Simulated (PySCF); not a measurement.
## Computed and published core binding energies of `FF`

Measured values to reproduce (core binding energies): F 1s of F1/F2 696.66 eV [3]; F 1s of F1/F2 696.69 eV [4]; F 1s of F1/F2 696.69 eV [5]; F 1s of F1/F2 696.70 eV [6]; F 1s of F1/F2 696.71 eV [7]. Sources and the comparison follow the method.

Species: F2.
Z-matrix (Å and degrees, PBE0-D3(BJ)/def2-SVP geometry), rows numbered from 1:
```
F 
F   1  1.3766
```

Computed with delta-SCF UKS SCAN, pcX-2 on the ionised atom, pcseg-1 elsewhere, spin-free X2C in PySCF 2.14.0. Binding energies are ΔSCF values: E(core-ionised, relaxed orbitals) − E(ground state) at a fixed geometry, referred to the vacuum level.

```json
{"atom": "F1/F2", "environment": "fluorine bonded to F", "level": "F 1s", "this calculation (eV)": "696.48", "reference (eV)": "696.21", "difference (eV)": "+0.27", "source": "[1]"}
{"atom": "F1/F2", "environment": "fluorine bonded to F", "level": "F 1s", "this calculation (eV)": "696.48", "reference (eV)": "696.41", "difference (eV)": "+0.07", "source": "[2]"}
{"atom": "F1/F2", "environment": "fluorine bonded to F", "level": "F 1s", "this calculation (eV)": "696.48", "reference (eV)": "696.66", "difference (eV)": "-0.18", "source": "[3]"}
{"atom": "F1/F2", "environment": "fluorine bonded to F", "level": "F 1s", "this calculation (eV)": "696.48", "reference (eV)": "696.69", "difference (eV)": "-0.21", "source": "[4]"}
{"atom": "F1/F2", "environment": "fluorine bonded to F", "level": "F 1s", "this calculation (eV)": "696.48", "reference (eV)": "696.69", "difference (eV)": "-0.21", "source": "[5]"}
{"atom": "F1/F2", "environment": "fluorine bonded to F", "level": "F 1s", "this calculation (eV)": "696.48", "reference (eV)": "696.70", "difference (eV)": "-0.22", "source": "[6]"}
{"atom": "F1/F2", "environment": "fluorine bonded to F", "level": "F 1s", "this calculation (eV)": "696.48", "reference (eV)": "696.71", "difference (eV)": "-0.23", "source": "[7]"}
{"atom": "F1/F2", "environment": "fluorine bonded to F", "level": "F 1s", "this calculation (eV)": "696.48", "reference (eV)": "696.83", "difference (eV)": "-0.35", "source": "[8]"}
{"atom": "F1/F2", "environment": "fluorine bonded to F", "level": "F 1s", "this calculation (eV)": "696.48", "reference (eV)": "698.73", "difference (eV)": "-2.25", "source": "[9]"}
```

[1] computed, CVS-FCI/ACVQZ, gas; Reference energies for non-relativistic core ionization potentials, arXiv:2604.05920 Note: vertical, non-relativistic; basis ACVQZ (aug-cc-pCVXZ family as the paper defines it).
[2] computed, CVS-FCI/ACVTZ, gas; Reference energies for non-relativistic core ionization potentials, arXiv:2604.05920 Note: vertical, non-relativistic; basis ACVTZ (aug-cc-pCVXZ family as the paper defines it).
[3] measured, gas; Jolly, The use of core electron binding energies as bench marks for the comparison of valence shell ionization potentials, LBL-11396 (1980); values from Bakke, Chen, Jolly 1980
[4] measured, gas; Chong, Molecules 2021, 26, 1947 (electron spectra of vapor-phase indole and four azaindoles)
[5] measured, gas; Zheng, Zhang, Jin, Southworth, Cheng, Phys. Chem. Chem. Phys. 2022, 24, 13587
[6] measured, gas; Reference energies for non-relativistic core ionization potentials, arXiv:2604.05920
[7] measured, gas; Arias-Martinez, Cunha, Oosterbaan, Lee, Head-Gordon, Phys. Chem. Chem. Phys. 2022, 24, 20728 (arXiv:2204.13056)
[8] computed, CVS-ΔCCSD(T)+ΔCVS, SFX2C-1e, CBS(cc-pCVXZ, X=T,Q,5), gas; Zheng, Zhang, Jin, Southworth, Cheng, Phys. Chem. Chem. Phys. 2022, 24, 13587
[9] computed, CVS-FCI/ACVDZ, gas; Reference energies for non-relativistic core ionization potentials, arXiv:2604.05920 Note: vertical, non-relativistic; basis ACVDZ (aug-cc-pCVXZ family as the paper defines it).

Problem. How far is it from the measured entries?

Solution. Over the 4 different measured values (1 distinct line) the mean signed difference is -0.21 eV, the mean unsigned one 0.21 eV and the largest 0.23 eV; the computed references in the table aren't counted. The calculation is vertical and has no vibrational structure, and measured positions depend on the energy calibration.

Atoms equivalent by their bonding share one computed value, that of the first of them. Geometry: PBE0-D3(BJ)/def2-SVP; no solvent, vibrations or thermal averaging.

On AMD EPYC 9R45, one thread, on a shared host, this took 0.47 s wall and 0.31 GiB of memory at its peak.
